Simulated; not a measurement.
System: chalcopyrite AgGaSe2. Method: RPBE (plane waves, PAW).

Numerical settings: plane-wave cutoff 520 eV, 8×8×8 k mesh, Fermi–Dirac smearing 0.01 eV, no spin polarisation, scalar-relativistic PAW data made under PBE.

Cell (relaxed at this level):

AgGaSe2 is modelled in the tetragonal space group I-42d (No. 122), the chalcopyrite structure, Pearson symbol tI16. Conventional cell: a = b = 6.1459 Å, c = 11.3798 Å, α = β = γ = 90.00°. Ga on 4b has 4 Se at 2.486 Å (tetrahedral). Ag on 4a has 4 Se at 2.718 Å (tetrahedral). Se on 8d has 2 Ga at 2.486 Å and 2 Ag at 2.718 Å (tetrahedral). (Neighbours: up to the widest gap in distance over summed covalent radii, below 1.35, at either atom; cation-cation and far metal-metal contacts left out.)
(The calculation used a cell of 8 atoms; values per cell refer to that cell.)

Q: Give the computed bulk modulus, band gap and pressure derivative B′ of the bulk modulus.

A: 
* **bulk modulus**: 42.6 GPa
* **band gap**: 0.28 eV
* **pressure derivative B′ of the bulk modulus**: 5.0

Measured, for comparison: band gap 1.83 eV (temperature not stated, no zero-point or thermal correction, direct or pseudo-direct at Γ; as tabulated in Ghosh et al. (2024), arXiv:2401.16805).

Note: the cell is over a tenth larger than the published one: the level's own overestimate first of all, though another phase or state, or a fault of the published cell, is possible; the bulk modulus comes from volumes at which shape and atoms were relaxed.

Spin–orbit coupling is not included.

The computed numbers hold no vibrational or temperature effects.
